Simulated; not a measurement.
In r²SCAN in a plane-wave PAW code, Pb in the fcc (Cu type) structure (Fm-3m) relaxes to a = 4.996 Å. Pb has 12 nearest neighbours from 3.53 Å (cuboctahedral).

Electronic character: metallic (no gap).

Measured, for comparison: a (Å) 4.902 [static lattice; 0 K; as given in Gábor I. Csonka, John P. Perdew, Adrienn Ruzsinszky et al., Physical Review B (2009), arXiv:0903.4037] against 4.996. The calculation is for a static lattice.

Symmetry was held in the r²SCAN relaxation. Spin–orbit coupling is left out wherever it is not named.

Potentials: the earlier of the program's two PAW sets. The files were generated under PBE; for other functionals the program regenerates the frozen cores, and for LDA and PBEsol the local potential too.
